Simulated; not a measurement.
**AlH2− (singlet): correlated methods under varied settings at angle H2–Al1–H3 = 180.0°**

Aim: run AlH2− (singlet) at one geometry under a spread of methods and options, and see what each costs and gives.

Computed with an electronic-structure code, Gaussian basis. Level: the settings change from run to run.

13 further runs of the same task are left out: 7 that didn't finish, 6 set aside as unsound or not needed.

### 1 The geometry

The geometry derives from a PBE0/def2-TZVPD stationary point (not a proven minimum). One angle is set to the value named; bond lengths are kept.

3 atoms, charge -1, spin multiplicity 1.

Atoms are counted from 1 here; the program's logs count them from 0.

Bond lengths: Al1–H2 1.697 Å, Al1–H3 1.697 Å. Angles: H2–Al1–H3 180.0°.

### 2 CCSD on UHF/6-31G*

Input file in.yaml:

```yaml
crystal:
  periodic: [false, false, false]
  atoms:
    - {symbol: Al, position_ang: [0.000000, 0.000000, 0.000000]}
    - {symbol: H, position_ang: [0.000000, 0.000000, -1.696814]}
    - {symbol: H, position_ang: [0.000000, 0.000000, 1.696814]}
basis:
  gaussian: {orbitals: "6-31G*"}
total_charge: -1
magnetization: {spin_polarized: true, initial_magnetization: 0}
correlation: {method: ccsd, electrons: valence, diis_vectors: 2}
```

Launch:

```sh
$ dft run in.yaml --threads 1 --pin off --events-out ev --progress --plain --max-ram 2393MiB
```

The program printed (excerpt; [...] marks lines left out):

```text
Functional definition: HF
  name "HF"
  cite "Fock, Z. Phys. 61, 126 (1930) doi:10.1007/BF01340294"
  parent pbe
[...]
229 factors; integrals over basis functions are off by at most 6.9e-4 eV
[...]
mean field -6610.56906128 eV, -242.9339321973 hartree, gradient 5.3e-7 eV, S^2 1.003852; 16 other end points of the search recorded, 0 dependent functions left out
determinant -6610.56906128 eV, -242.9339321973 hartree, with singles and doubles -6612.89206728 eV, -243.0193010931 hartree
determinant -6609.73556094 eV, -242.9033016249 hartree, with singles and doubles -6612.05340508 eV, -242.9884808258 hartree
determinant -6609.64468903 eV, -242.8999621437 hartree, with singles and doubles -6611.83108652 eV, -242.9803107696 hartree
determinant -6607.69431907 eV, -242.8282873698 hartree, with singles and doubles -6611.30368668 eV, -242.9609291829 hartree
5 core orbitals not correlated: weight in the atoms' cores, before any rotation towards them, 1.000 or more for the frozen orbitals, at most 0.000 for the correlated occupied ones
reference -6610.56906128 eV, -242.9339321973 hartree; 3, 3 occupied and 15, 15 virtual orbitals, 229 factors
second order -1.47485485 eV of doubles, -0.00000000 eV of singles
cycle   1  -2.32498267 eV  change   -2.0e-3 eV  update   7.1e-3
[...]
cycle  17  -2.34823206 eV  change    6.6e-6 eV  update   3.8e-6
WARN: the results are in doubt because among natural orbitals full CI differs from the method by +1.028 eV
Total energy: -6612.91729333 eV, -243.0202281337 hartree
In doubt: among natural orbitals full CI differs from the method by +1.028 eV
```

Wall time 0.75 s (1 thread of Arm Neoverse V2, shared host).

From the report: ⟨S²⟩ of the determinant 1.004 (pure singlet: 0.00); correlation -2.3482 eV; T1 0.018; largest double amplitude 0.56. The determinant is far from a pure spin state, so its energy mixes those of several spin states (harmless only where they are near-degenerate, as at dissociation). Mind the lines of doubt at the end of the log.

### 3 MP2 on RHF/def2-SVP

Input file in.yaml:

```yaml
crystal:
  periodic: [false, false, false]
  atoms:
    - {symbol: Al, position_ang: [0.000000, 0.000000, 0.000000]}
    - {symbol: H, position_ang: [0.000000, 0.000000, -1.696814]}
    - {symbol: H, position_ang: [0.000000, 0.000000, 1.696814]}
basis:
  gaussian: {orbitals: def2-SVP}
total_charge: -1
magnetization: {spin_polarized: false}
correlation: {method: mp2, electrons: outside_noble_gas}
```

The command is unchanged.

The program printed (excerpt; [...] marks lines left out):

```text
Functional definition: HF
  name "HF"
  cite "Fock, Z. Phys. 61, 126 (1930) doi:10.1007/BF01340294"
  parent pbe
[...]
264 factors; integrals over basis functions are off by at most 1.2e-3 eV
[...]
mean field -6607.80776224 eV, -242.8324563293 hartree, gradient 7.7e-7 eV, S^2 0.000000; 4 other end points of the search recorded, 0 dependent functions left out; unrestricted orbitals would lower it
5 core orbitals not correlated: weight in the atoms' cores, before any rotation towards them, 1.000 or more for the frozen orbitals, at most 0.000 for the correlated occupied ones
reference -6607.80776224 eV, -242.8324563293 hartree; 3, 3 occupied and 20, 20 virtual orbitals, 264 factors
second order -2.04152582 eV of doubles, -0.00000000 eV of singles
Total energy: -6609.84928806 eV, -242.9074810194 hartree
```

It took 0.12 s on 1 thread of Arm Neoverse V2, shared host.

### 4 BCCD(T) on RHF/STO-3G

Edit in.yaml of step 3 so:

```diff
@@ -7,5 +7,6 @@
 basis:
-  gaussian: {orbitals: def2-SVP}
+  gaussian: {orbitals: STO-3G}
 total_charge: -1
 magnetization: {spin_polarized: false}
-correlation: {method: mp2, electrons: outside_noble_gas}
+correlation: {method: bccd_t, electrons: outside_noble_gas}
+output: {forces: true}
```

The command is unchanged.

The program printed (excerpt; [...] marks lines left out):

```text
Functional definition: HF
  name "HF"
  cite "Fock, Z. Phys. 61, 126 (1930) doi:10.1007/BF01340294"
  parent pbe
[...]
115 factors; integrals over basis functions are off by at most 2.5e-5 eV
[...]
mean field -6519.24261813 eV, -239.5777473149 hartree, gradient 1.1e-6 eV, S^2 0.000000; 2 other end points of the search recorded, 0 dependent functions left out; unrestricted orbitals would lower it
determinant -6519.24261813 eV, -239.5777473149 hartree, with singles and doubles -6521.36268469 eV, -239.6556583238 hartree
determinant -6517.65144286 eV, -239.5192727022 hartree, with singles and doubles -6520.20691795 eV, -239.6131846796 hartree
unrestricted determinant -6520.89511690 eV, -239.6384755248 hartree, S^2 0.9718
5 core orbitals not correlated: weight in the atoms' cores, before any rotation towards them, 0.999 or more for the frozen orbitals, at most 0.001 for the correlated occupied ones
reference -6519.24261813 eV, -239.5777473149 hartree; 3, 3 occupied and 3, 3 virtual orbitals, 115 factors
second order -0.96556256 eV of doubles, -0.00000000 eV of singles
cycle   1  -2.11612961 eV  change    3.9e-3 eV  update   3.6e-3
[...]
cycle   7  -2.10579972 eV  change   -5.5e-7 eV  update   3.6e-7
perturbative correction -0.09471916 eV, -0.0034808649 hartree
[...]
Total energy: -6521.44313700 eV, -239.6586148920 hartree
Atom 0 at     0.000000     0.000000     0.000000 Å, force    -0.000000    -0.000000     0.000000 eV/Å
Atom 1 at     0.000000     0.000000    -1.696814 Å, force     0.000000     0.000000    -2.878027 eV/Å
Atom 2 at     0.000000     0.000000     1.696814 Å, force    -0.000000    -0.000000     2.878027 eV/Å
Dipole moment:     0.000000     0.000000     0.000000 e Å
```

Wall time 0.18 s (1 thread of Arm Neoverse V2, shared host).

From the report: correlation -2.2005 eV; largest double amplitude 0.31.

### 5 MP2 on RHF/pcseg-2

Edit in.yaml of step 4 so:

```diff
@@ -7,6 +7,6 @@
 basis:
-  gaussian: {orbitals: STO-3G}
+  gaussian: {orbitals: pcseg-2}
 total_charge: -1
 magnetization: {spin_polarized: false}
-correlation: {method: bccd_t, electrons: outside_noble_gas}
+correlation: {method: mp2, electrons: outside_noble_gas}
 output: {forces: true}
```

The command is unchanged.

The program printed (excerpt; [...] marks lines left out):

```text
Functional definition: HF
  name "HF"
  cite "Fock, Z. Phys. 61, 126 (1930) doi:10.1007/BF01340294"
  parent pbe
[...]
379 factors; integrals over basis functions are off by at most 3.5e-4 eV
[...]
mean field -6610.54308236 eV, -242.9329774896 hartree, gradient 2.4e-6 eV, S^2 0.000000; 4 other end points of the search recorded, 0 dependent functions left out; unrestricted orbitals would lower it
5 core orbitals not correlated: weight in the atoms' cores, before any rotation towards them, 1.000 or more for the frozen orbitals, at most 0.000 for the correlated occupied ones
reference -6610.54308236 eV, -242.9329774896 hartree; 3, 3 occupied and 54, 54 virtual orbitals, 379 factors
second order -2.32699086 eV of doubles, -0.00000000 eV of singles
[...]
Total energy: -6612.87007322 eV, -243.0184928265 hartree
Atom 0 at     0.000000     0.000000     0.000000 Å, force     0.000000     0.000000     0.000000 eV/Å
Atom 1 at     0.000000     0.000000    -1.696814 Å, force    -0.000000    -0.000000     1.568961 eV/Å
Atom 2 at     0.000000     0.000000     1.696814 Å, force    -0.000000    -0.000000    -1.568961 eV/Å
Dipole moment:     0.000000     0.000000     0.000000 e Å
```

Wall time 0.48 s (1 thread of Arm Neoverse V2, shared host).

### 6 CCSDT(Q)/B on RHF/6-31G

Edit in.yaml of step 5 so:

```diff
@@ -7,6 +7,6 @@
 basis:
-  gaussian: {orbitals: pcseg-2}
+  gaussian: {orbitals: 6-31G}
 total_charge: -1
 magnetization: {spin_polarized: false}
-correlation: {method: mp2, electrons: outside_noble_gas}
-output: {forces: true}
+correlation: {method: ccsdt_q_b, electrons: outside_noble_gas}
+scf: {lower_state_search: off}
```

The command is unchanged.

The program printed (excerpt; [...] marks lines left out):

```text
Functional definition: HF
  name "HF"
  cite "Fock, Z. Phys. 61, 126 (1930) doi:10.1007/BF01340294"
  parent pbe
[...]
341 factors; integrals over basis functions are off by at most 6.1e-8 eV
[...]
mean field -6609.48649645 eV, -242.8941486738 hartree, gradient 8.1e-6 eV, S^2 0.000000; 0 other end points of the search recorded, 0 dependent functions left out
5 core orbitals not correlated: weight in the atoms' cores, before any rotation towards them, 1.000 or more for the frozen orbitals, at most 0.000 for the correlated occupied ones
reference -6609.48649645 eV, -242.8941486738 hartree; 3, 3 occupied and 9, 9 virtual orbitals, 341 factors
second order -1.12558891 eV of doubles, -0.00000000 eV of singles
cycle   1  -1.48404136 eV  change   -3.6e-1 eV  update   7.9e-2
[...]
cycle  24  -1.85899004 eV  change   -1.9e-7 eV  update   7.4e-8
perturbative correction -0.00681418 eV, -0.0002504166 hartree
WARN: these amplitudes may be one of several solutions (largest doubles amplitude 0.90, level shift 0.00 eV)
Total energy: -6611.35230068 eV, -242.9627157143 hartree
Checks for a lower state left out: stability, starts, cluster_reference, orbital_swaps, neighbouring_geometries, increment
```

Run time: 0.3 s. Hardware: 1 thread of Arm Neoverse V2, shared host.

From the report: correlation -1.8658 eV; T1 0.011; largest double amplitude 0.90. The report flags that the cluster equations may have other roots.

### 7 CCSD(T) on RHF/def2-TZVP

Edit in.yaml of step 6 so:

```diff
@@ -7,6 +7,6 @@
 basis:
-  gaussian: {orbitals: 6-31G}
+  gaussian: {orbitals: def2-TZVP}
 total_charge: -1
 magnetization: {spin_polarized: false}
-correlation: {method: ccsdt_q_b, electrons: outside_noble_gas}
-scf: {lower_state_search: off}
+correlation: {method: ccsd_t, electrons: valence}
+output: {forces: true}
```

Same command.

The program printed (excerpt; [...] marks lines left out):

```text
Functional definition: HF
  name "HF"
  cite "Fock, Z. Phys. 61, 126 (1930) doi:10.1007/BF01340294"
  parent pbe
[...]
326 factors; integrals over basis functions are off by at most 1.5e-3 eV
[...]
mean field -6610.34225097 eV, -242.9255970724 hartree, gradient 1.7e-6 eV, S^2 0.000000; 8 other end points of the search recorded, 0 dependent functions left out; unrestricted orbitals would lower it
determinant -6610.34225097 eV, -242.9255970724 hartree, with singles and doubles -6613.81537072 eV, -243.0532318688 hartree
determinant -6609.06589801 eV, -242.8786919661 hartree, with singles and doubles -6613.17197429 eV, -243.0295874861 hartree
5 core orbitals not correlated: weight in the atoms' cores, before any rotation towards them, 1.000 or more for the frozen orbitals, at most 0.000 for the correlated occupied ones
reference -6610.34225097 eV, -242.9255970724 hartree; 3, 3 occupied and 41, 41 virtual orbitals, 326 factors
second order -2.64721647 eV of doubles, -0.00000000 eV of singles
cycle   1  -3.41328104 eV  change   -8.3e-2 eV  update   2.5e-2
[...]
cycle  14  -3.44957223 eV  change   -6.8e-7 eV  update   4.2e-7
perturbative correction -0.16754236 eV, -0.0061570680 hartree
[...]
Total energy: -6613.95936556 eV, -243.0585235815 hartree
Atom 0 at     0.000000     0.000000     0.000000 Å, force    -0.000000    -0.000000     0.000000 eV/Å
Atom 1 at     0.000000     0.000000    -1.696814 Å, force    -0.000000     0.000000     1.206530 eV/Å
Atom 2 at     0.000000     0.000000     1.696814 Å, force     0.000000    -0.000000    -1.206530 eV/Å
Dipole moment:     0.000000    -0.000000    -0.000000 e Å
```

It took 1.1 s on 1 thread of Arm Neoverse V2, shared host.

From the report: correlation -3.6171 eV; T1 0.016; largest double amplitude 0.24.

### 8 CCSDT(Q)/B on RHF/6-31G

Edit in.yaml of step 7 so:

```diff
@@ -7,6 +7,7 @@
 basis:
-  gaussian: {orbitals: def2-TZVP}
+  gaussian: {orbitals: 6-31G}
 total_charge: -1
 magnetization: {spin_polarized: false}
-correlation: {method: ccsd_t, electrons: valence}
-output: {forces: true}
+correlation: {method: ccsdt_q_b, electrons: valence}
+accuracy: high
+scf: {lower_state_search: off}
```

Launched as before.

The program printed (excerpt; [...] marks lines left out):

```text
Functional definition: HF
  name "HF"
  cite "Fock, Z. Phys. 61, 126 (1930) doi:10.1007/BF01340294"
  parent pbe
[...]
349 factors; integrals over basis functions are off by at most 2.4e-9 eV
[...]
mean field -6609.48649646 eV, -242.8941486740 hartree, gradient 2.7e-8 eV, S^2 0.000000; 0 other end points of the search recorded, 0 dependent functions left out
5 core orbitals not correlated: weight in the atoms' cores, before any rotation towards them, 1.000 or more for the frozen orbitals, at most 0.000 for the correlated occupied ones
reference -6609.48649646 eV, -242.8941486740 hartree; 3, 3 occupied and 9, 9 virtual orbitals, 349 factors
second order -1.12558892 eV of doubles, -0.00000000 eV of singles
cycle   1  -1.48404124 eV  change   -3.6e-1 eV  update   7.9e-2
[...]
cycle  30  -1.85899338 eV  change  -1.6e-10 eV  update  1.2e-10
perturbative correction -0.00681339 eV, -0.0002503876 hartree
WARN: these amplitudes may be one of several solutions (largest doubles amplitude 0.90, level shift 0.00 eV)
Total energy: -6611.35230323 eV, -242.9627158083 hartree
Checks for a lower state left out: stability, starts, cluster_reference, orbital_swaps, neighbouring_geometries, increment
```

It took 0.39 s on 1 thread of Arm Neoverse V2, shared host.

From the report: correlation -1.8658 eV; T1 0.011; largest double amplitude 0.90. The report flags that the cluster equations may have other roots.

### 9 CCSD(T)/6-31++G**

Input file in.yaml:

```yaml
crystal:
  periodic: [false, false, false]
  atoms:
    - {symbol: Al, position_ang: [0.000000, 0.000000, 0.000000]}
    - {symbol: H, position_ang: [0.000000, 0.000000, -1.696814]}
    - {symbol: H, position_ang: [0.000000, 0.000000, 1.696814]}
basis:
  gaussian: {orbitals: "6-31++G**", fitting: {mean_field: def2-universal-jkfit}, point_charges: [{charge: -1.00, position_ang: [3.047, -0.826, 0.349]}]}
total_charge: -1
magnetization: {spin_polarized: true, initial_magnetization: 0}
hamiltonian: {xc: {name: PBE0}, pseudopotentials: {relativity: none}}
correlation: {method: ccsd_t, electrons: outside_noble_gas}
accuracy: high
```

Launched as before.

The program printed (excerpt; [...] marks lines left out):

```text
Functional definition: PBE0
  name "PBE0"
  cite "Adamo & Barone, J. Chem. Phys. 110, 6158 (1999) doi:10.1063/1.478522"
  cite "Perdew, Burke & Ernzerhof, Phys. Rev. Lett. 77, 3865 (1996) doi:10.1103/PhysRevLett.77.3865"
  parent pbe
[...]
164 factors; integrals over basis functions are off by at most 3.9e-1 eV
[...]
mean field -6620.40010345 eV, -243.2952163333 hartree, gradient 2.5e-8 eV, S^2 0.998795; 15 other end points of the search recorded, 0 dependent functions left out
5 core orbitals not correlated: weight in the atoms' cores, before any rotation towards them, 1.000 or more for the frozen orbitals, at most 0.000 for the correlated occupied ones
reference -6608.26565135 eV, -242.8492834438 hartree; 3, 3 occupied and 27, 27 virtual orbitals, 164 factors
second order -1.73279382 eV of doubles, -0.08651687 eV of singles
cycle   1  -2.13193222 eV  change   -3.2e-1 eV  update   6.2e-2
[...]
cycle  41  -2.39096285 eV  change   3.1e-10 eV  update  5.0e-10
perturbative correction -0.12761019 eV, -0.0046895880 hartree
WARN: the results are in doubt because among natural orbitals full CI differs from the method by +0.590 eV
Total energy: -6610.78422439 eV, -242.9418392957 hartree
In doubt: among natural orbitals full CI differs from the method by +0.590 eV
```

Wall time 9.5 s (1 thread of Arm Neoverse V2, shared host).

From the report: ⟨S²⟩ of the determinant 0.999 (pure singlet: 0.00); correlation -2.5186 eV; T1 0.025; largest double amplitude 0.22. The determinant is far from a pure spin state, so its energy mixes those of several spin states (harmless only where they are near-degenerate, as at dissociation). The orbitals are Kohn-Sham ones, so correlation energy and T1 don't compare with those on Hartree-Fock orbitals. The program marks this result as in doubt; its last lines say why.

### 10 CASSCF(4,7)/6-31++G**

Input file in.yaml:

```yaml
crystal:
  periodic: [false, false, false]
  atoms:
    - {symbol: Al, position_ang: [0.000000, 0.000000, 0.000000]}
    - {symbol: H, position_ang: [0.000000, 0.000000, -1.696814]}
    - {symbol: H, position_ang: [0.000000, 0.000000, 1.696814]}
basis:
  gaussian: {orbitals: "6-31++G**"}
total_charge: -1
correlation: {active_space: {window: {electrons: 4, orbitals: 7}}}
accuracy: high
```

Launched as before.

The program printed:

```text
Functional definition: HF
  name "HF"
  cite "Fock, Z. Phys. 61, 126 (1930) doi:10.1007/BF01340294"
  parent pbe
  exchange = exact_x
  correlation = 0
579 factors; integrals over basis functions are off by at most 3.0e-9 eV
mean field evaluation 1: about -6608.5045 eV, gradient 1.3e1 eV
mean field evaluation 2: about -6608.4607 eV, gradient 1.3e1 eV
mean field evaluation 4: about -6610.2717 eV, gradient 1.2e0 eV
mean field evaluation 8: about -6610.2548 eV, gradient 1.8e-3 eV
mean field evaluation 16: about -6610.2547 eV, gradient 1.5e-8 eV
mean field evaluation 32: about -6610.2547 eV, gradient 3.7e-9 eV
mean field -6610.25467010 eV, -242.9223785348 hartree, gradient 3.2e-8 eV, S^2 0.000000; 3 other end points of the search recorded, 0 dependent functions left out
reference -6610.25467010 eV, -242.9223785348 hartree; 8, 8 occupied and 27, 27 virtual orbitals, 579 factors
state -6611.61823600 eV, -242.9724886572 hartree
Total energy: -6611.61823600 eV, -242.9724886572 hartree
```

Wall time 2.4 s (1 thread of Arm Neoverse V2, shared host).

From the report: 441 determinants; active occupations 1.95, 1.68, 0.31, 0.03, 0.02, 0.01, 0.00.

### 11 All runs side by side

Where basis and cores are those of an earlier FCI/6-31++G** run (-6613.0185 eV), and the state is the same kind, the miss against it is given. † marks a result that the program doubts.

```csv
level,correlated,functions,energy (eV),from FCI (meV),time
CCSD on UHF/6-31G* †,valence,23,-6612.9173,,0.75 s
MP2 on RHF/def2-SVP,outside noble gas,28,-6609.8493,,0.12 s
BCCD(T) on RHF/STO-3G,outside noble gas,11,-6521.4431,,0.18 s
MP2 on RHF/pcseg-2,outside noble gas,62,-6612.8701,,0.48 s
CCSDT(Q)/B on RHF/6-31G †,outside noble gas,17,-6611.3523,,0.3 s
CCSD(T) on RHF/def2-TZVP,valence,49,-6613.9594,,1.1 s
CCSDT(Q)/B on RHF/6-31G †,valence,17,-6611.3523,,0.39 s
"CCSD(T)/6-31++G** (beside a point charge, on PBE0 orbitals) †",outside noble gas,35,-6610.7842,,9.5 s
"CASSCF(4,7)/6-31++G**",,35,-6611.6182,1400.3,2.4 s
```

### 12 Summary of results

| quantity | value |
| --- | --- |
| runs | 9 |
| quickest | MP2 on RHF/def2-SVP, 0.12 s |
| slowest | CCSD(T)/6-31++G** (beside a point charge, on PBE0 orbitals) †, 9.5 s |

Total energies in different bases, with other cores or another treatment of relativity can't be set against each other. CCSD(T)/6-31++G** (beside a point charge, on PBE0 orbitals) † took 79 times as long as MP2 on RHF/def2-SVP; the jobs differ in more than the method. Hartree-Fock, CASSCF and CASCI lack dynamic correlation by design.
